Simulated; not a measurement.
In DFT-LDA with PAW potentials, CsCl in the CsCl type structure (Pm-3m) relaxes to a = 3.969 Å. Cs has 8 nearest neighbours from 3.44 Å (cubic); Cl has 8 nearest neighbours from 3.44 Å (cubic). Against the elements it lies at -2.03 eV/atom, with no fitted shifts.

It is gapped at this level: 4.99 eV (direct). The valence maximum lies at Γ and the conduction minimum at Γ.

An equation-of-state fit gives a bulk modulus of 24.8 GPa.

Measured, for comparison: B₀ (GPa) 18.2 [room temperature; as given in arXiv:1605.08080] against 24.8; ΔH_f (eV/atom) -2.29 [room temperature; 298 K; as given in McBride, Gordon, Reno, NASA TM-4513 (1993)] against -2.03. The calculation is for a static lattice.

The LDA relaxation kept the symmetry of its start. The references are the lowest solids computed at this level, not always the standard phases (solids in place of the gases). Spin–orbit coupling is left out wherever it is not named.

Potentials: the later of the program's two PAW sets.
